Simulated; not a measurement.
How the band gap of GeS (Pnma, No. 62) moves with the method

The reference, 1.65 eV (measured, room temperature, no zero-point or thermal correction, our sources range from 1.58 to 1.65; as tabulated in Setten et al. (2017), arXiv:1709.07349), can be set against levels with or without spin–orbit coupling, which hardly moves the gap of this solid.

| level (code) | value (eV) | cell (Å³/atom) |
|---|---|---|
| LDA | ? | 18.97 |
| PBEsol | 0.81 (indirect) | 19.58 |
| G0W0@PBEsol | 1.59 (indirect) | 20.48 |
| G0W0@PBEsol+SOC | 1.58 | 20.48 |

**Question.** Some entries are withheld; supply them.

**Answer.** 
- LDA, value (eV): 0.70 (indirect)

Computed values are for a static lattice. Spin–orbit coupling is included only where a level's name says +SOC; with heavier elements it mostly lowers gaps and can invert bands.  LDA: LDA has no dispersion term either, though it tends to give short spacings of layers, chains or molecules. PBEsol: the cell comes from a level without a dispersion term, which matters for the spacing of layers, chains or molecules. G0W0@PBEsol, G0W0@PBEsol+SOC: filled d or f shells below the valence bands can shift G0W0 gaps through exchange with them, which wasn't tested here. G0W0@PBEsol+SOC: spin–orbit coupling enters as the shift of the gap found with a semilocal functional. Values are at the level's own equilibrium cell; G0W0@PBEsol at the measured cell; G0W0@PBEsol+SOC at the measured cell. The program's density-functional and Hartree–Fock values are scalar-relativistic unless marked +SOC, with PAW data made under PBE.
